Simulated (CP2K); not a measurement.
**HF/3-21G run of C2H4O (oxirane)**

What is the vertical electron affinity of C2H4O (oxirane) at HF/3-21G? 

The calculation is run with CP2K 2026.2.

4 further runs of the same task are left out: 4 that didn't finish.

**Measured values to compare with.**

NIST CCCBDB quotes, for the gas: dipole moment 1.89 D.

The runs below are set against these values where they give the same quantity.

### 1 The system as given

The species is C2H4O (7 atoms), meant as a singlet with charge 0. As SMILES, `C1CO1`. The coordinates come from a PBE0-D4/def2-TZVP relaxation.

Bond lengths: C1–C2 1.458 Å, C1–O3 1.416 Å, C2–O3 1.416 Å, C1–H4 1.087 Å, C1–H5 1.087 Å, C2–H6 1.087 Å, C2–H7 1.087 Å. Some angles: C1–C2–O3 59.0°, C2–C1–O3 59.0°, C1–O3–C2 62.0°, C1–C2–H6 119.5°, C1–C2–H7 119.5°, O3–C2–H6 115.3°, O3–C2–H7 115.3°, C2–C1–H4 119.5°, C2–C1–H5 119.5°, O3–C1–H4 115.3°.

### 2 The energy at HF/3-21G

The input, molecule.xyz:

```xyz
7

C     -0.604500    -0.272900    -0.303700
C      0.650000     0.164200     0.297000
O     -0.339900     1.100600    -0.086300
H     -0.619200    -0.584700    -1.344900
H     -1.378400    -0.703100     0.326900
H      0.797000     0.054800     1.368500
H      1.556200     0.173200    -0.303300
```

The input, qs.inp:

```
&FORCE_EVAL
  METHOD Quickstep
  &DFT
    BASIS_SET_FILE_NAME ./3_21g.basis
    POTENTIAL_FILE_NAME POTENTIAL
    CHARGE 0
    MULTIPLICITY 1
    &QS
      METHOD GAPW
      EPS_DEFAULT 1.0E-10
    &END QS
    &MGRID
      CUTOFF 280
      REL_CUTOFF 50
      NGRIDS 4
    &END MGRID
    &POISSON
      PERIODIC NONE
      POISSON_SOLVER WAVELET
    &END POISSON
    &SCF
      SCF_GUESS ATOMIC
      EPS_SCF 1.0E-07
      MAX_SCF 80
      ADDED_MOS 5
      &DIAGONALIZATION
        ALGORITHM STANDARD
      &END DIAGONALIZATION
      &MIXING
        METHOD DIRECT_P_MIXING
        ALPHA 0.4
      &END MIXING
    &END SCF
    &XC
      &XC_FUNCTIONAL NONE
      &END XC_FUNCTIONAL
      &HF
        FRACTION 1
        &SCREENING
          EPS_SCHWARZ 1.0E-10
          SCREEN_ON_INITIAL_P F
        &END SCREENING
        &INTERACTION_POTENTIAL
          POTENTIAL_TYPE COULOMB
        &END INTERACTION_POTENTIAL
        &MEMORY
          MAX_MEMORY 1050
        &END MEMORY
      &END HF
    &END XC
    &PRINT
      &MOMENTS
        PERIODIC F
        REFERENCE COM
        MAX_MOMENT 1
      &END MOMENTS
      &MO ON
        ENERGIES T
        OCCUPATION_NUMBERS T
        NDIGITS 6
        &EACH
          QS_SCF 0
        &END EACH
        ADD_LAST NUMERIC
      &END MO
      &LOWDIN ON
      &END LOWDIN
      &HIRSHFELD OFF
      &END HIRSHFELD
    &END PRINT
  &END DFT
  &SUBSYS
    &CELL
      ABC [angstrom] 12.9 12.9 12.9
      PERIODIC NONE
    &END CELL
    &TOPOLOGY
      COORD_FILE_NAME molecule.xyz
      COORD_FILE_FORMAT XYZ
      &CENTER_COORDINATES
      &END CENTER_COORDINATES
    &END TOPOLOGY
    &KIND C
      BASIS_SET 3-21G
      POTENTIAL ALL
      LEBEDEV_GRID 194
      RADIAL_GRID 100
    &END KIND
    &KIND O
      BASIS_SET 3-21G
      POTENTIAL ALL
      LEBEDEV_GRID 194
      RADIAL_GRID 100
    &END KIND
    &KIND H
      BASIS_SET 3-21G
      POTENTIAL ALL
      LEBEDEV_GRID 194
      RADIAL_GRID 100
    &END KIND
  &END SUBSYS
&END FORCE_EVAL
&GLOBAL
  PROJECT qs
  RUN_TYPE ENERGY
  PRINT_LEVEL MEDIUM
&END GLOBAL
```

Launch:

```bash
$ OMP_NUM_THREADS=1 cp2k.psmp -i qs.inp > qs.out 2>&1
```

Output:

```text
CP2K| version string:                                       CP2K version 2026.2
[...]
 GLOBAL| Method name                                                        CP2K
[...]
 GLOBAL| Run type                                                         ENERGY
[...]
 DFT| Spin restricted Kohn-Sham (RKS) calculation                            RKS
 DFT| Multiplicity                                                             1
[...]
 DFT| Charge                                                                   0
[...]
 QS| Method:                                                                GAPW
[...]
 QS| Density cutoff [a.u.]:                                                140.0
[...]
 QS| Relative density cutoff [a.u.]:                                        25.0
[...]
                             - Atoms:                                          7
[...]
                             - Spherical basis functions:                     35
[...]
 Number of electrons:                                                         24
[...]
     1 P_Mix/Diag. 0.40E+00    1.5     0.48257445      -153.0673330167 -1.53E+02
[...]
    17 DIIS/Diag.  0.39E-07    0.9     0.00000003      -151.9977927649 -8.53E-14
  *** SCF run converged in    17 steps ***
[...]
  Overlap energy of the core charge distribution:               0.00000411055189
  Self energy of the core charge distribution:               -136.77750930144853
  Core Hamiltonian energy:                                    -18.46087342246891
  Hartree energy:                                              46.56817063995379
  Exchange-correlation energy:                                  0.00000000000000
  Hartree-Fock Exchange energy:                               -19.95124253637237
[...]
                     Mulliken Population Analysis
 #  Atom  Element  Kind  Atomic population                           Net charge
       1     C        1          6.162859                             -0.162859
       2     C        1          6.162801                             -0.162801
       3     O        2          8.580360                             -0.580360
       4     H        3          0.773476                              0.226524
       5     H        3          0.773493                              0.226507
       6     H        3          0.773509                              0.226491
       7     H        3          0.773500                              0.226500
 # Total charge                             24.000000                 -0.000000
[...]
  Dipole moment [Debye]
    X=  0.7800460E+00 Y= -0.2484246E+01 Z=  0.1783885E+00  Total=      2.6099371
 ENERGY| Total FORCE_EVAL ( QS ) energy [hartree]           -151.997792764877488
[...]
```

Wall time 18 s (1 thread of Arm Neoverse V2, shared host); peak memory 0.85 GiB.

### 3 The doublet anion, same level

The input, job.inp:

```
&GLOBAL
 PROJECT job
 RUN_TYPE ENERGY
 PRINT_LEVEL MEDIUM
&END GLOBAL

&FORCE_EVAL
 METHOD QS
 &DFT
  BASIS_SET_FILE_NAME ./3_21g.basis
  POTENTIAL_FILE_NAME POTENTIAL
  CHARGE -1
  MULTIPLICITY 2
  UKS T
  &QS
   METHOD GAPW
   EPS_DEFAULT 1.0E-10
  &END QS
  &MGRID
   CUTOFF 280
   REL_CUTOFF 50
   NGRIDS 4
  &END MGRID
  # no periodic images
  &POISSON
   PERIODIC NONE
   POISSON_SOLVER WAVELET
  &END POISSON
  # self-consistent field
  &SCF
   SCF_GUESS ATOMIC
   EPS_SCF 1.0E-06
   MAX_SCF 30
   &OT ON
    MINIMIZER DIIS
    PRECONDITIONER FULL_ALL
   &END OT
   &OUTER_SCF
    EPS_SCF 1.0E-06
    MAX_SCF 10
   &END OUTER_SCF
  &END SCF
  # exchange and correlation
  &XC
   &XC_FUNCTIONAL NONE
   &END XC_FUNCTIONAL
   # exact exchange
   &HF
    FRACTION 1
    &SCREENING
     EPS_SCHWARZ 1.0E-10
     SCREEN_ON_INITIAL_P F
    &END SCREENING
    &INTERACTION_POTENTIAL
     POTENTIAL_TYPE COULOMB
    &END INTERACTION_POTENTIAL
    &MEMORY
     MAX_MEMORY 1050
    &END MEMORY
   &END HF
  &END XC
  # extra output
  &PRINT
   &MOMENTS
    PERIODIC F
    REFERENCE COM
    MAX_MOMENT 1
   &END MOMENTS
   &MO_CUBES
    NLUMO 5
    NHOMO -1
    WRITE_CUBE F
   &END MO_CUBES
   &LOWDIN ON
   &END LOWDIN
   &HIRSHFELD OFF
   &END HIRSHFELD
   &MO_MOLDEN ON
    NDIGITS 8
    NLUMO 5
   &END MO_MOLDEN
  &END PRINT
 &END DFT
 &SUBSYS
  &CELL
   ABC [angstrom] 12.9 12.9 12.9
   PERIODIC NONE
  &END CELL
  &COORD
   C     -0.604500    -0.272900    -0.303700
   C      0.650000     0.164200     0.297000
   O     -0.339900     1.100600    -0.086300
   H     -0.619200    -0.584700    -1.344900
   H     -1.378400    -0.703100     0.326900
   H      0.797000     0.054800     1.368500
   H      1.556200     0.173200    -0.303300
  &END COORD
  &TOPOLOGY
   &CENTER_COORDINATES
   &END CENTER_COORDINATES
  &END TOPOLOGY
  &KIND C
   BASIS_SET 3-21G
   POTENTIAL ALL
   LEBEDEV_GRID 194
   RADIAL_GRID 100
  &END KIND
  &KIND O
   BASIS_SET 3-21G
   POTENTIAL ALL
   LEBEDEV_GRID 194
   RADIAL_GRID 100
  &END KIND
  &KIND H
   BASIS_SET 3-21G
   POTENTIAL ALL
   LEBEDEV_GRID 194
   RADIAL_GRID 100
  &END KIND
 &END SUBSYS
&END FORCE_EVAL
```

Launch:

```bash
$ OMP_NUM_THREADS=1 cp2k.psmp -i job.inp > job.out 2>&1
```

Output:

```text
CP2K| version string:                                       CP2K version 2026.2
[...]
 GLOBAL| Method name                                                        CP2K
[...]
 GLOBAL| Run type                                                         ENERGY
[...]
 DFT| Spin unrestricted (spin-polarized) Kohn-Sham calculation               UKS
 DFT| Multiplicity                                                             2
[...]
 DFT| Charge                                                                  -1
[...]
 QS| Method:                                                                GAPW
[...]
 QS| Density cutoff [a.u.]:                                                140.0
[...]
 QS| Relative density cutoff [a.u.]:                                        25.0
[...]
                             - Atoms:                                          7
[...]
                             - Spherical basis functions:                     35
[...]
 Number of electrons:                                                         13
[...]
     1 OT DIIS     0.15E+00    1.6     0.10459349      -149.3054973985 -1.49E+02
[...]
    19 OT DIIS     0.15E+00    1.3     0.00000081      -151.7405781051 -2.92E-10
  *** SCF run converged in    19 steps ***
[...]
  Overlap energy of the core charge distribution:               0.00000411055189
  Self energy of the core charge distribution:               -136.77750930144853
  Core Hamiltonian energy:                                    -17.72956886098014
  Hartree energy:                                              46.38764408238489
  Exchange-correlation energy:                                  0.00000000000000
  Hartree-Fock Exchange energy:                               -20.29283418844441
[...]
                     Mulliken Population Analysis
 #  Atom  Element  Kind  Atomic population (alpha,beta) Net charge  Spin moment
       1     C        1         3.385508     2.874584    -0.260092     0.510924
       2     C        1         3.385415     2.874574    -0.259989     0.510841
       3     O        2         4.419609     4.298161    -0.717770     0.121448
       4     H        3         0.452354     0.488155     0.059490    -0.035801
       5     H        3         0.452336     0.488182     0.059482    -0.035846
       6     H        3         0.452402     0.488169     0.059428    -0.035767
       7     H        3         0.452375     0.488174     0.059451    -0.035799
 # Total charge and spin       13.000000    12.000000    -1.000000     1.000000
[...]
  Dipole moment [Debye]
    X=  0.1924117E+00 Y= -0.6130058E+00 Z=  0.4391285E-01  Total=      0.6439927
[...]
 HOMO - LUMO gap [eV] :   17.740620
 ENERGY| Total FORCE_EVAL ( QS ) energy [hartree]           -151.740578105089327
[...]
```

It took 67 s on 1 thread of Arm Neoverse V2, shared host; peak memory 0.91 GiB.

### 4 Outcome

At HF/3-21G:

```
                                         quantity          value
                      singlet C2H4O: total energy  -151.99779 Eh
                     singlet C2H4O: dipole moment         2.61 D
                       singlet C2H4O: HOMO energy      -12.06 eV
                       singlet C2H4O: LUMO energy        7.44 eV
                     singlet C2H4O: HOMO–LUMO gap       19.50 eV
                      doublet anion: total energy  -151.74058 Eh
doublet anion: HOMO energy (highest over α and β)        6.03 eV
 doublet anion: LUMO energy (lowest over α and β)       13.88 eV
                              doublet anion: ⟨S²⟩          0.771
vertical electron affinity (to the doublet anion)      -6.999 eV
```

In words: The anion lies 7.00 eV (161 kcal/mol) above the neutral: the electron isn't bound at this level, and such a value depends on the basis. Without diffuse functions anions come out too high. Hartree–Fock misses the correlation that binds many anions. At HF/3-21G: The measured dipole moment is 1.89 D (NIST CCCBDB); the computed value is 0.72 D (38 %) too high. The HOMO (doublet anion) lies at positive energy, 6.03 eV: the electron is unbound at this level or held by a compact basis; values depend on the basis.
